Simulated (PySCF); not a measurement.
# Disulfane (H2S2): electronic excitations at several levels of theory

How much do the electronic excitations of Disulfane (H2S2) (`SS`) depend on the level of theory, and what does each level cost?

The runs use PySCF 2.14.0, with density-fitted response routines of our own; the level of theory stands in each step. All values are computed, except where a source is named. Atoms are numbered from 0 throughout.

**What was measured.**

From NIST CCCBDB Release 22 (SRD 101), experimental dipoles, for the gas: dipole moment 1.17 D.

The results are compared with them further down.

## 1. The starting structure

4 atoms, charge 0, multiplicity 1; geometry from: MMFF94s. The atoms were then displaced at random by about 0.03 Å, so the start is not that level's minimum.

Bonds of the start (Å): S0–S1 1.99, S0–H2 1.37, S1–H3 1.38.

## 2. Relaxing the molecule at PBE0-D3(BJ)/def2-SVP

The job: settings as JSON, then the geometry in Å.

```
{"job": {"xc": "PBE0", "basis": "def2-SVP", "d3": "d3bj", "grid": 1, "shake": 0.03, "kind": "geom"}, "charge": 0, "multiplicity": 1}
S     -0.863370     0.407740     0.462910
S      0.905700     0.483480    -0.446770
H     -1.570960    -0.497940    -0.286950
H      1.611920    -0.483720     0.240350
```

Run with:

```
> OMP_NUM_THREADS=1 python probes_run.py task.json out
```

One launch serves the whole session: the jobs run in the order shown.

The log of the run:

```text
step   0  E = -797.04608689  max force = 0.028573
step   1  E = -797.04702406  max force = 0.018211
step   2  E = -797.04889156  max force = 0.002508
step   3  E = -797.04898623  max force = 0.001106
step   4  E = -797.04898957  max force = 0.000334
optimisation converged
```

Run time: 2.3 s. Hardware: 1 thread of Arm Neoverse V2, shared host; peak memory 0.24 GiB.

Along the way:

```
step  energy from step 0 (eV)  largest force component (eV/Å)
   0                   0.0000                          1.4693
   1                  -0.0255                          0.9364
   2                  -0.0763                          0.1290
   3                  -0.0789                          0.0569
   4                  -0.0790                          0.0172
```

Distances of close pairs at the start and the end, largest changes first:

```
 bond  before (Å)  after (Å)  change (Å)
S0–S1       1.991      2.074      +0.084
S1–H3       1.381      1.355      -0.025
S0–H2       1.372      1.355      -0.017
```

The end geometry stands in the next job.

```
                         at the end point                value
  point group (found at 0.08 Å tolerance)                   C2
rotational constants (GHz, main isotopes)  144.7, 6.862, 6.859
                        dipole moment (D)                 1.48
```

## 3. Ultraviolet spectrum: PBE0/def2-SVP

The job: settings as JSON, then the geometry in Å.

```
{"job": {"kind": "uv", "xc": "PBE0", "basis": "def2-SVP"}, "charge": 0, "multiplicity": 1}
S     -0.777120     0.377323     0.699226
S      1.047844     0.383017    -0.286799
H     -1.567315     0.064984    -0.356779
H      1.379879    -0.915763    -0.086106
```

With the program's defaults for keys left out, this is: TDDFT PBE0/def2-SVP, vertical, gas phase, core orbitals frozen in the response.

The log of the run:

```text
coarse grid: 4488 points
cycle   1  E = -796.9693706505  dE =  4.245e-02  |g| = 1.432e-01  |ddm| = 1.985e+00
cycle   2  E = -796.9740805980  dE = -4.710e-03  |g| = 1.022e-01  |ddm| = 3.719e-01
cycle   3  E = -796.9775519020  dE = -3.471e-03  |g| = 1.127e-02  |ddm| = 1.539e-01
cycle   4  E = -796.9775846079  dE = -3.271e-05  |g| = 4.674e-03  |ddm| = 1.913e-02
cycle   5  E = -796.9775914027  dE = -6.795e-06  |g| = 4.640e-04  |ddm| = 5.314e-03
final grid: 34240 points
cycle   6  E = -797.0466999984  dE = -7.459e-06  |g| = 2.833e-03  |ddm| = 1.890e-02
cycle   7  E = -797.0467009084  dE = -9.101e-07  |g| = 2.136e-03  |ddm| = 7.661e-03
cycle   8  E = -797.0467022242  dE = -1.316e-06  |g| = 2.398e-04  |ddm| = 3.319e-03
cycle   9  E = -797.0467022428  dE = -1.852e-08  |g| = 1.270e-05  |ddm| = 2.816e-04
cycle  10  E = -797.0467022428  dE = -4.889e-11  |g| = 7.030e-06  |ddm| = 3.396e-05
converged SCF energy = -797.0467022428

Static polarisability (au): isotropic 29.391, principal 22.783 23.023 42.366

Singlet excitations
state   eV       nm        f      main configurations
  1   4.9558    250.2   0.00010   H->L 0.93
  2   5.0029    247.8   0.00724   H-1->L 0.92
  3   6.6945    185.2   0.00439   H->L+1 0.68, H-1->L+2 0.23
  4   6.6982    185.1   0.00001   H-1->L+1 0.72, H->L+2 0.20
  5   7.2129    171.9   0.02872   H-1->L+2 0.65, H->L+1 0.23
  6   7.2260    171.6   0.01577   H->L+2 0.71, H-1->L+1 0.20
  7   8.5728    144.6   0.36496   H-2->L 0.81, H-4->L 0.12
  8   8.9949    137.8   0.00420   H-3->L 0.97
  9   9.5594    129.7   0.01749   H-2->L+1 0.96
 10   9.6447    128.6   0.01589   H-2->L+2 0.98

Triplet excitations (Tamm-Dancoff, eV): 4.1178 4.1372 6.0253 6.0398
```

Run time: 0.91 s. Hardware: 1 thread of Arm Neoverse V2, shared host; peak memory 0.26 GiB.

The orbitals next to the gap, with their largest atomic shares:

```
orbital      eV                      atoms
 HOMO−3  -11.38   S1 41 %, S0 41 %, H3 9 %
 HOMO−2  -10.01           S0 49 %, S1 49 %
 HOMO−1   -7.42           S1 66 %, S0 29 %
   HOMO   -7.42           S0 66 %, S1 29 %
   LUMO   -0.73           S1 48 %, S0 48 %
 LUMO+1    0.91  H3 29 %, H2 29 %, S1 21 %
 LUMO+2    1.11  H2 29 %, H3 28 %, S0 22 %
```

With each of the 10 states as a Gaussian band of 0.4 eV half-width at 1/e, the curve within the window shown has maxima at 248 nm (ε 300), 172 nm (ε 1,800), 145 nm (ε 15,000), 130 nm (ε 1,400) L/(mol cm). Beyond the last state computed it falls off for lack of states. The curve at chosen wavelengths:

```json
{"nm": "125", "ε (L/mol/cm)": "647"}
{"nm": "131", "ε (L/mol/cm)": "1354"}
{"nm": "138", "ε (L/mol/cm)": "4906"}
{"nm": "144", "ε (L/mol/cm)": "14561"}
{"nm": "150", "ε (L/mol/cm)": "8771"}
{"nm": "157", "ε (L/mol/cm)": "1064"}
{"nm": "163", "ε (L/mol/cm)": "702"}
{"nm": "170", "ε (L/mol/cm)": "1730"}
{"nm": "176", "ε (L/mol/cm)": "1613"}
{"nm": "182", "ε (L/mol/cm)": "847"}
{"nm": "189", "ε (L/mol/cm)": "295"}
{"nm": "195", "ε (L/mol/cm)": "112"}
{"nm": "201", "ε (L/mol/cm)": "36"}
{"nm": "208", "ε (L/mol/cm)": "8"}
{"nm": "214", "ε (L/mol/cm)": "7"}
{"nm": "220", "ε (L/mol/cm)": "23"}
{"nm": "227", "ε (L/mol/cm)": "76"}
{"nm": "233", "ε (L/mol/cm)": "153"}
{"nm": "239", "ε (L/mol/cm)": "236"}
{"nm": "246", "ε (L/mol/cm)": "293"}
{"nm": "252", "ε (L/mol/cm)": "287"}
{"nm": "259", "ε (L/mol/cm)": "226"}
{"nm": "265", "ε (L/mol/cm)": "158"}
{"nm": "271", "ε (L/mol/cm)": "98"}
{"nm": "278", "ε (L/mol/cm)": "49"}
{"nm": "284", "ε (L/mol/cm)": "25"}
```

Further results of this job:

```
           property  computed  measured
  dipole moment (D)      1.48      1.17
polarisability (Å³)      4.36         –
 HOMO–LUMO gap (eV)      6.69         –
      −ε(HOMO) (eV)      7.42         –
```

Measured: gas; NIST CCCBDB Release 22 (SRD 101), experimental dipoles.

## 4. Ultraviolet spectrum: PBE0/def2-TZVP

The job: settings as JSON, then the geometry in Å.

```
{"job": {"kind": "uv", "xc": "PBE0", "basis": "def2-TZVP"}, "charge": 0, "multiplicity": 1}
S     -0.777120     0.377323     0.699226
S      1.047844     0.383017    -0.286799
H     -1.567315     0.064984    -0.356779
H      1.379879    -0.915763    -0.086106
```

Method: TDDFT PBE0/def2-TZVP, vertical, gas phase, core orbitals frozen in the response.

The log of the run:

```text
coarse grid: 4488 points
cycle   1  E = -797.3215520163  dE =  5.266e-02  |g| = 1.610e-01  |ddm| = 1.566e+00
cycle   2  E = -797.3252419264  dE = -3.690e-03  |g| = 1.129e-01  |ddm| = 2.890e-01
cycle   3  E = -797.3292549138  dE = -4.013e-03  |g| = 3.180e-02  |ddm| = 1.402e-01
cycle   4  E = -797.3294746241  dE = -2.197e-04  |g| = 5.716e-03  |ddm| = 2.510e-02
cycle   5  E = -797.3294831560  dE = -8.532e-06  |g| = 1.513e-03  |ddm| = 5.013e-03
final grid: 34240 points
cycle   6  E = -797.3311689984  dE = -1.273e-05  |g| = 5.376e-03  |ddm| = 1.617e-02
cycle   7  E = -797.3311705934  dE = -1.595e-06  |g| = 3.401e-03  |ddm| = 6.792e-03
cycle   8  E = -797.3311723295  dE = -1.736e-06  |g| = 4.116e-04  |ddm| = 3.248e-03
cycle   9  E = -797.3311723820  dE = -5.256e-08  |g| = 5.404e-05  |ddm| = 3.804e-04
cycle  10  E = -797.3311723828  dE = -7.258e-10  |g| = 1.402e-05  |ddm| = 5.274e-05
converged SCF energy = -797.3311723828

Static polarisability (au): isotropic 36.034, principal 28.975 29.021 50.106

Singlet excitations
state   eV       nm        f      main configurations
  1   4.7487    261.1   0.00183   H-1->L 0.99
  2   4.7819    259.3   0.00905   H->L 0.98
  3   6.2796    197.4   0.00162   H->L+1 0.89, H-1->L+2 0.10
  4   6.2896    197.1   0.00821   H-1->L+1 0.84, H->L+2 0.14
  5   6.8810    180.2   0.01767   H->L+2 0.72, H-1->L+1 0.11, H-1->L+2 0.10
  6   6.8827    180.1   0.01196   H-1->L+2 0.79, H->L+1 0.09, H->L+2 0.09
  7   8.1197    152.7   0.32389   H-2->L 0.83
  8   8.7508    141.7   0.00490   H-3->L 0.93
  9   9.0863    136.5   0.02434   H-2->L+1 0.93
 10   9.2478    134.1   0.02295   H-2->L+2 0.98

Triplet excitations (Tamm-Dancoff, eV): 3.9956 4.0222 5.7065 5.7245
```

Wall time 1.6 s (1 thread of Arm Neoverse V2, shared host); peak memory 0.32 GiB.

In short: HOMO -7.55 eV, LUMO -1.08 eV; lowest singlet 4.75 eV.

## 5. Excited states and response: PBE0/aug-cc-pVDZ

The job: settings as JSON, then the geometry in Å.

```
{"job": {"kind": "uv", "xc": "PBE0", "basis": "aug-cc-pVDZ"}, "charge": 0, "multiplicity": 1}
S     -0.777120     0.377323     0.699226
S      1.047844     0.383017    -0.286799
H     -1.567315     0.064984    -0.356779
H      1.379879    -0.915763    -0.086106
```

Method: TDDFT PBE0/aug-cc-pVDZ, vertical, gas phase, core orbitals frozen in the response.

The log of the run:

```text
coarse grid: 4488 points
cycle   1  E = -797.2968724193  dE =  7.899e-02  |g| = 1.305e-01  |ddm| = 3.181e+00
cycle   2  E = -797.2998061106  dE = -2.934e-03  |g| = 1.108e-01  |ddm| = 5.439e-01
cycle   3  E = -797.3041380746  dE = -4.332e-03  |g| = 1.467e-02  |ddm| = 2.507e-01
cycle   4  E = -797.3042007042  dE = -6.263e-05  |g| = 5.458e-03  |ddm| = 2.770e-02
cycle   5  E = -797.3042107305  dE = -1.003e-05  |g| = 7.241e-04  |ddm| = 7.657e-03
cycle   6  E = -797.3042108960  dE = -1.655e-07  |g| = 2.443e-04  |ddm| = 1.555e-03
final grid: 34240 points
cycle   7  E = -797.3117319806  dE = -6.209e-06  |g| = 3.046e-03  |ddm| = 5.083e-02
cycle   8  E = -797.3117325224  dE = -5.417e-07  |g| = 2.721e-03  |ddm| = 1.535e-02
cycle   9  E = -797.3117348655  dE = -2.343e-06  |g| = 3.119e-04  |ddm| = 6.977e-03
cycle  10  E = -797.3117348986  dE = -3.310e-08  |g| = 1.400e-05  |ddm| = 4.444e-04
cycle  11  E = -797.3117348987  dE = -6.162e-11  |g| = 8.553e-06  |ddm| = 4.358e-05
converged SCF energy = -797.3117348987

Static polarisability (au): isotropic 43.435, principal 37.130 37.293 55.882

Singlet excitations
state   eV       nm        f      main configurations
  1   4.6749    265.2   0.00406   H-1->L 0.97
  2   4.7017    263.7   0.00990   H->L 0.97
  3   5.8435    212.2   0.00883   H->L+1 0.94
  4   5.8541    211.8   0.01370   H-1->L+1 0.92
  5   6.5512    189.3   0.00738   H-1->L+2 0.93
  6   6.5607    189.0   0.01877   H->L+2 0.90
  7   7.8036    158.9   0.18225   H-2->L 0.56, H->L+4 0.19, H-1->L+3 0.17
  8   7.8404    158.1   0.00514   H->L+3 0.91
  9   7.8548    157.8   0.07382   H-1->L+3 0.73, H-2->L 0.10
 10   8.0361    154.3   0.00238   H-1->L+4 0.62, H->L+5 0.35

Triplet excitations (Tamm-Dancoff, eV): 3.9649 3.9842 5.5087 5.5175
```

It took 1.4 s on 1 thread of Arm Neoverse V2, shared host; peak memory 0.32 GiB.

In short: HOMO -7.60 eV, LUMO -1.29 eV; lowest singlet 4.67 eV.

## 6. TDDFT and polarisability: PBE0/aug-cc-pVTZ

The job: settings as JSON, then the geometry in Å.

```
{"job": {"kind": "uv", "xc": "PBE0", "basis": "aug-cc-pVTZ"}, "charge": 0, "multiplicity": 1}
S     -0.777120     0.377323     0.699226
S      1.047844     0.383017    -0.286799
H     -1.567315     0.064984    -0.356779
H      1.379879    -0.915763    -0.086106
```

Method: TDDFT PBE0/aug-cc-pVTZ, vertical, gas phase, core orbitals frozen in the response.

The log of the run:

```text
coarse grid: 4488 points
cycle   1  E = -797.3245633805  dE =  5.974e-02  |g| = 1.445e-01  |ddm| = 3.134e+00
cycle   2  E = -797.3277801518  dE = -3.217e-03  |g| = 1.148e-01  |ddm| = 5.503e-01
cycle   3  E = -797.3321276397  dE = -4.347e-03  |g| = 2.388e-02  |ddm| = 2.268e-01
cycle   4  E = -797.3322675111  dE = -1.399e-04  |g| = 6.297e-03  |ddm| = 3.178e-02
cycle   5  E = -797.3322793121  dE = -1.180e-05  |g| = 1.108e-03  |ddm| = 7.933e-03
cycle   6  E = -797.3322796458  dE = -3.337e-07  |g| = 3.915e-04  |ddm| = 1.863e-03
final grid: 34240 points
cycle   7  E = -797.3424303164  dE = -1.315e-05  |g| = 4.703e-03  |ddm| = 5.291e-02
cycle   8  E = -797.3424311086  dE = -7.922e-07  |g| = 3.828e-03  |ddm| = 1.111e-02
cycle   9  E = -797.3424346737  dE = -3.565e-06  |g| = 5.672e-04  |ddm| = 5.961e-03
cycle  10  E = -797.3424347739  dE = -1.002e-07  |g| = 3.692e-05  |ddm| = 7.178e-04
cycle  11  E = -797.3424347743  dE = -4.072e-10  |g| = 1.117e-05  |ddm| = 7.461e-05
converged SCF energy = -797.3424347743

Static polarisability (au): isotropic 44.730, principal 38.387 38.477 57.326

Singlet excitations
state   eV       nm        f      main configurations
  1   4.6892    264.4   0.00374   H-1->L 0.97
  2   4.7165    262.9   0.00972   H->L 0.97
  3   5.8372    212.4   0.00887   H->L+1 0.93
  4   5.8498    211.9   0.01358   H-1->L+1 0.91
  5   6.5181    190.2   0.00521   H-1->L+2 0.91
  6   6.5273    189.9   0.01721   H->L+2 0.88
  7   7.6344    162.4   0.00956   H->L+3 0.87
  8   7.6400    162.3   0.01320   H-1->L+3 0.82
  9   7.7019    161.0   0.14605   H->L+4 0.49, H-2->L 0.34
 10   7.7999    159.0   0.00184   H-1->L+4 0.52, H->L+5 0.43

Triplet excitations (Tamm-Dancoff, eV): 3.9770 3.9983 5.4846 5.4943
```

It took 3.3 s on 1 thread of Arm Neoverse V2, shared host; peak memory 0.44 GiB.

This run: HOMO -7.61 eV, LUMO -1.27 eV; lowest singlet 4.69 eV.

## 7. Excited states and response: PBE0/def2-TZVPD

The job: settings as JSON, then the geometry in Å.

```
{"job": {"kind": "uv", "xc": "PBE0", "basis": "def2-TZVPD"}, "charge": 0, "multiplicity": 1}
S     -0.777120     0.377323     0.699226
S      1.047844     0.383017    -0.286799
H     -1.567315     0.064984    -0.356779
H      1.379879    -0.915763    -0.086106
```

Level: TDDFT PBE0/def2-TZVPD, vertical, gas phase, core orbitals frozen in the response.

The log of the run:

```text
coarse grid: 4488 points
cycle   1  E = -797.3236063195  dE =  5.245e-02  |g| = 1.602e-01  |ddm| = 1.490e+00
cycle   2  E = -797.3269926148  dE = -3.386e-03  |g| = 1.130e-01  |ddm| = 2.616e-01
cycle   3  E = -797.3310622357  dE = -4.070e-03  |g| = 3.397e-02  |ddm| = 1.353e-01
cycle   4  E = -797.3313219644  dE = -2.597e-04  |g| = 5.752e-03  |ddm| = 2.598e-02
cycle   5  E = -797.3313306256  dE = -8.661e-06  |g| = 1.558e-03  |ddm| = 5.203e-03
final grid: 34240 points
cycle   6  E = -797.3330099446  dE = -1.301e-05  |g| = 5.417e-03  |ddm| = 2.571e-02
cycle   7  E = -797.3330114933  dE = -1.549e-06  |g| = 3.488e-03  |ddm| = 7.312e-03
cycle   8  E = -797.3330133731  dE = -1.880e-06  |g| = 4.516e-04  |ddm| = 3.523e-03
cycle   9  E = -797.3330134373  dE = -6.413e-08  |g| = 5.768e-05  |ddm| = 3.878e-04
cycle  10  E = -797.3330134381  dE = -8.311e-10  |g| = 1.478e-05  |ddm| = 5.693e-05
converged SCF energy = -797.3330134381

Static polarisability (au): isotropic 44.972, principal 38.626 38.713 57.577

Singlet excitations
state   eV       nm        f      main configurations
  1   4.6622    265.9   0.00359   H-1->L 0.97
  2   4.6904    264.3   0.00958   H->L 0.97
  3   5.9470    208.5   0.00875   H->L+1 0.93
  4   5.9587    208.1   0.01350   H-1->L+1 0.90
  5   6.5697    188.7   0.00448   H-1->L+2 0.91
  6   6.5864    188.2   0.01822   H->L+2 0.86
  7   7.6432    162.2   0.02528   H-1->L+4 0.46, H->L+3 0.35, H-2->L 0.11
  8   7.6765    161.5   0.00248   H->L+4 0.85, H-1->L+3 0.09
  9   7.6784    161.5   0.16673   H-1->L+4 0.46, H->L+3 0.28, H-2->L 0.15
 10   7.7339    160.3   0.01453   H->L+5 0.50, H-1->L+3 0.39

Triplet excitations (Tamm-Dancoff, eV): 3.9491 3.9714 5.5237 5.5388
```

Wall time 2.8 s (1 thread of Arm Neoverse V2, shared host); peak memory 0.37 GiB.

In short: HOMO -7.61 eV, LUMO -1.29 eV; lowest singlet 4.66 eV.

## 8. Ultraviolet spectrum: PBE0/6-31+G*

The job: settings as JSON, then the geometry in Å.

```
{"job": {"kind": "uv", "xc": "PBE0", "basis": "6-31+G*"}, "charge": 0, "multiplicity": 1}
S     -0.777120     0.377323     0.699226
S      1.047844     0.383017    -0.286799
H     -1.567315     0.064984    -0.356779
H      1.379879    -0.915763    -0.086106
```

With the program's defaults for keys left out, this is: TDDFT PBE0/6-31+G*, vertical, gas phase, core orbitals frozen in the response.

The log of the run:

```text
coarse grid: 4488 points
cycle   1  E = -797.2807082161  dE =  8.526e-02  |g| = 1.579e-01  |ddm| = 2.017e+00
cycle   2  E = -797.2870017198  dE = -6.294e-03  |g| = 1.100e-01  |ddm| = 5.080e-01
cycle   3  E = -797.2912572762  dE = -4.256e-03  |g| = 1.449e-02  |ddm| = 2.105e-01
cycle   4  E = -797.2913157221  dE = -5.845e-05  |g| = 5.089e-03  |ddm| = 2.785e-02
cycle   5  E = -797.2913238051  dE = -8.083e-06  |g| = 4.679e-04  |ddm| = 6.879e-03
final grid: 34240 points
cycle   6  E = -797.2523455410  dE = -5.110e-06  |g| = 2.979e-03  |ddm| = 2.197e-02
cycle   7  E = -797.2523463456  dE = -8.046e-07  |g| = 2.609e-03  |ddm| = 9.802e-03
cycle   8  E = -797.2523486415  dE = -2.296e-06  |g| = 2.155e-04  |ddm| = 4.456e-03
cycle   9  E = -797.2523486556  dE = -1.414e-08  |g| = 1.140e-05  |ddm| = 3.063e-04
cycle  10  E = -797.2523486557  dE = -2.842e-11  |g| = 8.621e-06  |ddm| = 3.514e-05
converged SCF energy = -797.2523486557

Static polarisability (au): isotropic 34.897, principal 28.894 29.097 46.699

Singlet excitations
state   eV       nm        f      main configurations
  1   4.7037    263.6   0.00213   H->L 0.98
  2   4.7530    260.9   0.01406   H-1->L 0.97
  3   5.9692    207.7   0.00806   H-1->L+1 0.95
  4   5.9771    207.4   0.01528   H->L+1 0.94
  5   6.8790    180.2   0.01454   H->L+2 0.95
  6   6.8823    180.1   0.01597   H-1->L+2 0.91
  7   7.9589    155.8   0.42367   H-2->L 0.59, H-1->L+5 0.24
  8   8.0759    153.5   0.05194   H->L+3 0.90
  9   8.0843    153.4   0.02283   H-1->L+3 0.85
 10   8.1707    151.7   0.00152   H->L+4 0.83, H-1->L+5 0.11

Triplet excitations (Tamm-Dancoff, eV): 3.9614 3.9808 5.5668 5.5767
```

Wall time 1.1 s (1 thread of Arm Neoverse V2, shared host); peak memory 0.37 GiB.

This run: HOMO -7.65 eV, LUMO -1.33 eV; lowest singlet 4.70 eV.

## 9. Side by side: electronic excitations

Excitations and ground-state properties, with basis size and wall time:

```
             run  lowest singlet (eV)  brightest (eV)      f  gap (eV)  α (Å³)  μ (D)  functions    time
   PBE0/def2-SVP                 4.96            8.57  0.365      6.69    4.36   1.48         46  0.91 s
  PBE0/def2-TZVP                 4.75            8.12  0.324      6.47    5.34   1.27         86   1.6 s
PBE0/aug-cc-pVDZ                 4.67            7.80  0.182      6.31    6.44   1.22         72   1.4 s
PBE0/aug-cc-pVTZ                 4.69            7.70  0.146      6.34    6.63   1.16        146   3.3 s
 PBE0/def2-TZVPD                 4.66            7.68  0.167      6.32    6.66   1.15        110   2.8 s
    PBE0/6-31+G*                 4.70            7.96  0.424      6.32    5.17   1.59         48   1.1 s
```

Measured dipole: 1.17 D (gas; NIST CCCBDB Release 22 (SRD 101), experimental dipoles).

## 10. Outcome

```
                                quantity                        value
                             point group                           C2
    rotational constants (main isotopes)       144.69, 6.86, 6.86 GHz
          lowest singlet (PBE0/def2-SVP)  4.96 eV (250 nm), f = 0.000
brightest single state of those computed  state 7, 8.57 eV, f = 0.365
                          lowest triplet                      4.12 eV
             range of the lowest singlet              4.66 to 4.96 eV
```

Single values in the summary come from the first run of each kind that ended normally (PBE0/def2-SVP), which need not be the best level. The start was shaken at random, so part of the energy gained undoes that. Relaxing lowered the energy by 0.079 eV in 4 steps; the close pair that moved most is S0–S1, from 1.991 to 2.074 Å. The lowest singlet, at 4.96 eV, is HOMO→LUMO 0.93 and is dark; of the 10 states computed, the strongest absorption comes from state 7 at 8.57 eV. The lowest triplet lies 0.84 eV below the lowest singlet (triplets in Tamm-Dancoff, singlets in full TDDFT). States above −ε(HOMO) lie where TDDFT describes them poorly and they hang on the basis; the brightest is among them. The basis of PBE0/def2-SVP has no diffuse functions, so Rydberg states are missing and the high states are unreliable. The dipole moment, 1.48 D, compares with 1.17 D measured. The lowest singlet runs from 4.66 eV (PBE0/def2-TZVPD) to 4.96 eV (PBE0/def2-SVP), while the orbital gap spans 6.31 to 6.69 eV. The lowest state need not be the same one in every run. For the measured dipole, PBE0/aug-cc-pVTZ misses least (0.01 D, 3.3 s) and PBE0/6-31+G* most (0.42 D, 1.1 s); the quickest, PBE0/def2-SVP, misses by 0.31 D in 0.91 s. One molecule ranks no method: errors cancel, and vibration and temperature are missing from all runs.
